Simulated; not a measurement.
# BS+ (triplet): one geometry, many settings at distance B1–S2 = 2.338 Å, part 2 of 2

Gaussian basis; the settings change from run to run. Earlier steps stand in the parts before.

### Step 7. CCSD(T) on UHF/pcseg-2

File in.yaml:

```yaml
crystal:
  periodic: [false, false, false]
  atoms:
    - {symbol: B, position_ang: [0.000000, 0.000000, 0.000000]}
    - {symbol: S, position_ang: [0.000000, 0.000000, 2.338000]}
basis:
  gaussian: {orbitals: pcseg-2}
total_charge: 1
magnetization: {spin_polarized: true, initial_magnetization: 2}
correlation: {method: ccsd_t, electrons: outside_noble_gas}
scf: {lower_state_search: light}
output: {forces: true}
```

Run with:

```bash
$ dft run in.yaml --threads 1 --pin off --events-out ev --progress --plain --max-ram 2393MiB
```

The program printed:

```text
Functional definition: HF
  name "HF"
  cite "Fock, Z. Phys. 61, 126 (1930) doi:10.1007/BF01340294"
  parent pbe
  exchange = exact_x
  correlation = 0
399 factors; integrals over basis functions are off by at most 1.8e-3 eV
mean field evaluation 1: about -11473.9203 eV, gradient 1.5e1 eV
mean field evaluation 2: about -11473.9430 eV, gradient 1.5e1 eV
mean field evaluation 4: about -11476.4542 eV, gradient 2.6e0 eV
mean field evaluation 8: about -11476.6653 eV, gradient 3.3e-1 eV
mean field evaluation 16: about -11476.6715 eV, gradient 2.4e-6 eV
mean field evaluation 32: about -11477.1161 eV, gradient 3.0e-6 eV
mean field evaluation 64: about -11476.6715 eV, gradient 2.9e-6 eV
mean field evaluation 96: about -11473.9611 eV, gradient 1.2e-4 eV
mean field evaluation 128: about -11477.1007 eV, gradient 5.4e-1 eV
mean field evaluation 160: about -11476.6768 eV, gradient 6.6e-2 eV
mean field evaluation 192: about -11474.6552 eV, gradient 1.0e1 eV
mean field evaluation 224: about -11474.9992 eV, gradient 1.6e-1 eV
mean field evaluation 256: about -11467.6733 eV, gradient 7.8e0 eV
mean field evaluation 288: about -11476.5533 eV, gradient 1.1e0 eV
mean field evaluation 320: about -11476.6738 eV, gradient 5.1e-2 eV
mean field evaluation 352: about -11475.3743 eV, gradient 3.3e-1 eV
mean field evaluation 384: about -11475.3146 eV, gradient 5.6e-1 eV
mean field evaluation 416: about -11475.3728 eV, gradient 3.3e-1 eV
mean field evaluation 448: about -11475.3211 eV, gradient 4.3e-1 eV
mean field evaluation 480: about -11475.3623 eV, gradient 2.4e-1 eV
mean field evaluation 512: about -11475.3532 eV, gradient 1.5e-1 eV
mean field evaluation 544: about -11475.3531 eV, gradient 1.2e-1 eV
mean field evaluation 576: about -11475.3365 eV, gradient 2.6e-1 eV
mean field evaluation 608: about -11475.3468 eV, gradient 1.3e-1 eV
mean field evaluation 640: about -11474.9996 eV, gradient 1.2e-2 eV
mean field evaluation 672: about -11477.1028 eV, gradient 2.5e-1 eV
mean field evaluation 704: about -11473.0326 eV, gradient 2.9e-3 eV
mean field evaluation 736: about -11473.9611 eV, gradient 2.5e-3 eV
mean field evaluation 768: about -11476.6715 eV, gradient 7.1e-4 eV
mean field evaluation 800: about -11474.3608 eV, gradient 4.1e0 eV
mean field evaluation 832: about -11475.2947 eV, gradient 1.6e0 eV
mean field evaluation 864: about -11475.3485 eV, gradient 1.2e-1 eV
mean field evaluation 896: about -11475.3457 eV, gradient 1.5e-1 eV
mean field evaluation 928: about -11475.2873 eV, gradient 1.7e0 eV
mean field -11477.11613427 eV, -421.7762384659 hartree, gradient 3.0e-6 eV, S^2 2.305864; 21 other end points of the search recorded, 0 dependent functions left out
determinant -11477.11613427 eV, -421.7762384659 hartree, with singles and doubles -11482.49729693 eV, -421.9739925461 hartree
determinant -11476.67153813 eV, -421.7598998588 hartree, with singles and doubles -11482.04437188 eV, -421.9573478574 hartree
determinant -11474.99955572 eV, -421.6984556385 hartree, with singles and doubles -11479.38714449 eV, -421.8596965520 hartree
determinant -11473.96106026 eV, -421.6602916346 hartree, with singles and doubles -11479.15102112 eV, -421.8510191783 hartree
determinant -11473.90994205 eV, -421.6584130750 hartree, with singles and doubles -11478.56364842 eV, -421.8294336297 hartree
determinant -11477.11613427 eV, -421.7762384659 hartree, with singles and doubles -11482.49100491 eV, -421.9737613183 hartree
determinant -11476.67153813 eV, -421.7598998588 hartree, with singles and doubles -11482.01037446 eV, -421.9560984754 hartree
determinant -11477.06161054 eV, -421.7742347555 hartree, with singles and doubles -11482.54858792 eV, -421.9758774552 hartree
6 core orbitals not correlated: weight in the atoms' cores, before any rotation towards them, 1.000 or more for the frozen orbitals, at most 0.000 for the correlated occupied ones
reference -11477.11613427 eV, -421.7762384659 hartree; 5, 3 occupied and 53, 55 virtual orbitals, 399 factors
second order -3.99752527 eV of doubles, -0.00000000 eV of singles
cycle   1  -5.37486799 eV  change    2.6e-6 eV  update   4.6e-6
cycle   2  -5.37486463 eV  change    3.4e-6 eV  update   3.8e-6
cycle   3  -5.37485977 eV  change    4.9e-6 eV  update   2.4e-6
cycle   4  -5.37485728 eV  change    2.5e-6 eV  update   1.3e-6
cycle   5  -5.37485632 eV  change    9.6e-7 eV  update   8.4e-7
cycle   6  -5.37485543 eV  change    8.9e-7 eV  update   7.1e-7
cycle   7  -5.37485494 eV  change    4.9e-7 eV  update   6.0e-7
cycle   8  -5.37485433 eV  change    6.0e-7 eV  update   5.1e-7
cycle   9  -5.37485403 eV  change    3.0e-7 eV  update   3.4e-7
perturbative correction -0.20442337 eV, -0.0075124204 hartree
the calculation of the forces begins
Total energy: -11482.69541168 eV, -421.9812731288 hartree
Atom 0 at     0.000000     0.000000     0.000000 Å, force     0.000000     0.000000     0.280684 eV/Å
Atom 1 at     0.000000     0.000000     2.338000 Å, force    -0.000000    -0.000000    -0.280684 eV/Å
Dipole moment:     0.000833    -0.000000    -0.557370 e Å
```

It took 24 s on 1 thread of Arm Neoverse V1, shared host; peak memory 0.25 GiB.

From the report: ⟨S²⟩ of the determinant 2.306 (pure triplet: 2.00); correlation -5.5793 eV; T1 0.085; largest double amplitude 0.10.

### Step 8. CASSCF(4,5)/6-31G*

File in.yaml:

```yaml
crystal:
  periodic: [false, false, false]
  atoms:
    - {symbol: B, position_ang: [0.000000, 0.000000, 0.000000]}
    - {symbol: S, position_ang: [0.000000, 0.000000, 2.338000]}
basis:
  gaussian: {orbitals: "6-31G*"}
total_charge: 1
magnetization: {spin_polarized: false, initial_magnetization: 2}
correlation: {active_space: {window: {electrons: 4, orbitals: 5}, states: [{multiplicity: 3, weights: [1, 1, 1]}, {multiplicity: 5, weights: [1]}], root: 1}}
accuracy: high
output: {forces: true}
```

Launched as before.

The program printed:

```text
Functional definition: HF
  name "HF"
  cite "Fock, Z. Phys. 61, 126 (1930) doi:10.1007/BF01340294"
  parent pbe
  exchange = exact_x
  correlation = 0
569 factors; integrals over basis functions are off by at most 3.6e-9 eV
mean field evaluation 1: about -11472.7255 eV, gradient 1.7e1 eV
mean field evaluation 2: about -11472.7357 eV, gradient 1.7e1 eV
mean field evaluation 4: about -11475.2078 eV, gradient 1.9e0 eV
mean field evaluation 8: about -11475.3291 eV, gradient 3.5e-1 eV
mean field evaluation 16: about -11475.3447 eV, gradient 2.2e-4 eV
mean field evaluation 32: about -11476.0256 eV, gradient 2.0e-4 eV
mean field evaluation 64: about -11470.2976 eV, gradient 9.9e-9 eV
mean field evaluation 96: about -11475.6579 eV, gradient 4.6e0 eV
mean field evaluation 128: about -11470.2976 eV, gradient 7.2e-3 eV
mean field evaluation 160: about -11475.5176 eV, gradient 9.2e0 eV
mean field -11476.02557197 eV, -421.7361610402 hartree, gradient 2.8e-8 eV, S^2 2.000000; 13 other end points of the search recorded, 0 dependent functions left out
reference -11476.02557197 eV, -421.7361610402 hartree; 11, 9 occupied and 23, 25 virtual orbitals, 569 factors
state -11476.85287931 eV, -421.7665640243 hartree
state -11474.64893885 eV, -421.6855707065 hartree
state -11474.63311315 eV, -421.6849891227 hartree
state -11474.54199001 eV, -421.6816404089 hartree
the calculation of the forces begins
Total energy: -11474.64893885 eV, -421.6855707065 hartree
Atom 0 at     0.000000     0.000000     0.000000 Å, force     0.000000    -0.000000     3.740563 eV/Å
Atom 1 at     0.000000     0.000000     2.338000 Å, force    -0.000000     0.000000    -3.740563 eV/Å
Dipole moment:    -0.000000     0.000000    -0.577531 e Å
```

Run time: 2.6 s. Hardware: 1 thread of Arm Neoverse V1, shared host.

From the report: 100 determinants; active occupations (of the averaged states) 1.21, 1.05, 1.05, 0.47, 0.22.

### Step 9. CASCI(8,6)/6-31G

File in.yaml:

```yaml
crystal:
  periodic: [false, false, false]
  atoms:
    - {symbol: B, position_ang: [0.000000, 0.000000, 0.000000]}
    - {symbol: S, position_ang: [0.000000, 0.000000, 2.338000]}
basis:
  gaussian: {orbitals: 6-31G}
total_charge: 1
magnetization: {spin_polarized: false, initial_magnetization: 2}
correlation: {active_space: {window: {electrons: 8, orbitals: 6}, fixed_orbitals: true}}
output: {forces: true}
```

Same command.

The program printed:

```text
Functional definition: HF
  name "HF"
  cite "Fock, Z. Phys. 61, 126 (1930) doi:10.1007/BF01340294"
  parent pbe
  exchange = exact_x
  correlation = 0
266 factors; integrals over basis functions are off by at most 1.9e-4 eV
mean field evaluation 1: about -11472.3938 eV, gradient 1.7e1 eV
mean field evaluation 2: about -11472.4225 eV, gradient 1.7e1 eV
mean field evaluation 4: about -11474.9167 eV, gradient 2.0e0 eV
mean field evaluation 8: about -11475.0714 eV, gradient 4.6e-1 eV
mean field evaluation 16: about -11475.0973 eV, gradient 2.4e-6 eV
mean field evaluation 32: about -11475.6671 eV, gradient 1.9e-6 eV
mean field evaluation 64: about -11474.8905 eV, gradient 9.6e-1 eV
mean field evaluation 96: about -11475.6649 eV, gradient 2.4e-1 eV
mean field evaluation 128: about -11475.0960 eV, gradient 1.3e-1 eV
mean field -11475.66705388 eV, -421.7229857436 hartree, gradient 1.8e-6 eV, S^2 2.000000; 12 other end points of the search recorded, 0 dependent functions left out
reference -11475.66705388 eV, -421.7229857436 hartree; 11, 9 occupied and 11, 13 virtual orbitals, 266 factors
state -11476.14016019 eV, -421.7403720797 hartree
the calculation of the forces begins
WARN: the results are in doubt because the space or a class takes a part of the degenerate orbitals at -5.4544 eV
Total energy: -11476.14016019 eV, -421.7403720797 hartree
Atom 0 at     0.000000     0.000000     0.000000 Å, force    -0.000000     0.000000    -0.861260 eV/Å
Atom 1 at     0.000000     0.000000     2.338000 Å, force     0.000000    -0.000000     0.861260 eV/Å
Dipole moment:    -0.000000    -0.000000    -0.831165 e Å
In doubt: the space or a class takes a part of the degenerate orbitals at -5.4544 eV
```

Run time: 0.42 s. Hardware: 1 thread of Arm Neoverse V1, shared host.

From the report: 52 determinants; active occupations 2.00, 2.00, 1.93, 1.00, 1.00, 0.07. The program marks this result as in doubt; its last lines say why.

### Step 10. CCSD(T)/6-31G

File in.yaml:

```yaml
crystal:
  periodic: [false, false, false]
  atoms:
    - {symbol: B, position_ang: [0.000000, 0.000000, 0.000000]}
    - {symbol: S, position_ang: [0.000000, 0.000000, 2.338000]}
basis:
  gaussian: {orbitals: 6-31G}
total_charge: 1
magnetization: {spin_polarized: true, initial_magnetization: 2}
hamiltonian: {xc: {name: PBE0}, pseudopotentials: {relativity: scalar}}
correlation: {method: ccsd_t, electrons: all}
scf: {omitted_lower_state_checks: [cluster_reference]}
```

The command is unchanged.

The program printed:

```text
Functional definition: PBE0
  name "PBE0"
  cite "Adamo & Barone, J. Chem. Phys. 110, 6158 (1999) doi:10.1063/1.478522"
  cite "Perdew, Burke & Ernzerhof, Phys. Rev. Lett. 77, 3865 (1996) doi:10.1103/PhysRevLett.77.3865"
  parent pbe
  parameter a = 0.25
  parameter kappa = 0.804
  parameter beta = 0.06672455060314922
  exchange = (1 - a)*pbe_x(kappa = kappa, mu = beta*pi^2/3) + a*exact_x
  correlation = pbe_c(beta = beta)
these checks for a lower state are left out or cut short: cluster_reference
266 factors; integrals over basis functions are off by at most 1.9e-4 eV
mean field evaluation 1: about -11511.7853 eV, gradient 2.2e1 eV
mean field evaluation 2: about -11511.8022 eV, gradient 2.2e1 eV
mean field evaluation 4: about -11516.9799 eV, gradient 7.0e0 eV
mean field evaluation 8: about -11517.4546 eV, gradient 1.6e-1 eV
mean field evaluation 16: about -11517.4553 eV, gradient 6.4e-5 eV
mean field evaluation 32: about -11517.6764 eV, gradient 2.2e-2 eV
mean field evaluation 64: about -11517.6759 eV, gradient 5.2e-2 eV
mean field evaluation 96: about -11503.5902 eV, gradient 1.5e1 eV
mean field -11517.67644309 eV, -423.2668023221 hartree, gradient 1.6e-7 eV, S^2 2.016835; 7 other end points of the search recorded, 0 dependent functions left out
reference -11502.00809383 eV, -422.6910011073 hartree; 11, 9 occupied and 11, 13 virtual orbitals, 266 factors
second order -1.73652446 eV of doubles, -0.16062865 eV of singles
cycle   1  -2.26215674 eV  change   -3.7e-1 eV  update   8.8e-2
cycle   2  -2.53853641 eV  change   -2.8e-1 eV  update   4.2e-2
cycle   3  -2.65727253 eV  change   -1.2e-1 eV  update   1.9e-2
cycle   4  -2.66341559 eV  change   -6.1e-3 eV  update   6.7e-3
cycle   5  -2.67100300 eV  change   -7.6e-3 eV  update   3.8e-3
cycle   6  -2.67038714 eV  change    6.2e-4 eV  update   2.0e-3
cycle   7  -2.67046096 eV  change   -7.4e-5 eV  update   8.1e-4
cycle   8  -2.67130679 eV  change   -8.5e-4 eV  update   2.7e-4
cycle   9  -2.67114780 eV  change    1.6e-4 eV  update   1.2e-4
cycle  10  -2.67109028 eV  change    5.8e-5 eV  update   5.2e-5
cycle  11  -2.67109664 eV  change   -6.4e-6 eV  update   2.6e-5
cycle  12  -2.67110535 eV  change   -8.7e-6 eV  update   1.1e-5
perturbative correction -0.05894760 eV, -0.0021662842 hartree
Total energy: -11504.73814678 eV, -422.7913287027 hartree
Relativity: scalar
Checks for a lower state left out: cluster_reference
```

Wall time 3.5 s (1 thread of Arm Neoverse V1, shared host).

From the report: ⟨S²⟩ of the determinant 2.017 (pure triplet: 2.00); correlation -2.7301 eV; T1 0.010; largest double amplitude 0.13. The orbitals are Kohn-Sham ones, so correlation energy and T1 don't compare with those on Hartree-Fock orbitals.

### Step 11. All runs side by side

 † marks a result that the program doubts.

```csv
level,correlated,functions,energy (eV),time
CISD/cc-pVDZ,valence,32,-11481.2393,1.7 s
CCSDT(Q)/B on ROHF/STO-3G,valence,14,-11353.6464,1.9 s
BCCD on UHF/STO-3G,all,14,-11353.6437,2.2 s
CCSDT on UHF/6-31G,valence,22,-11478.2040,7 s
"NEVPT2(4,7)/cc-pVDZ (beside a point charge)",outside noble gas,32,-11477.7111,1.4 s
CCSD(T) on UHF/pcseg-2,outside noble gas,64,-11482.6954,24 s
"CASSCF(4,5)/6-31G* (excited root 1 of an average)",,34,-11474.6489,2.6 s
"CASCI(8,6)/6-31G †",,22,-11476.1402,0.42 s
"CCSD(T)/6-31G (on PBE0 orbitals, relativity set)",all,22,-11504.7381,3.5 s
```

### Step 12. What came out

What follows sums up all 2 parts.

| quantity | value |
| --- | --- |
| runs | 9 |
| quickest | CASCI(8,6)/6-31G †, 0.42 s |
| slowest | CCSD(T) on UHF/pcseg-2, 24 s |

In words: Total energies in different bases, with other cores or another treatment of relativity can't be set against each other. CCSD(T) on UHF/pcseg-2 took 56 times as long as CASCI(8,6)/6-31G †; the jobs differ in more than the method.
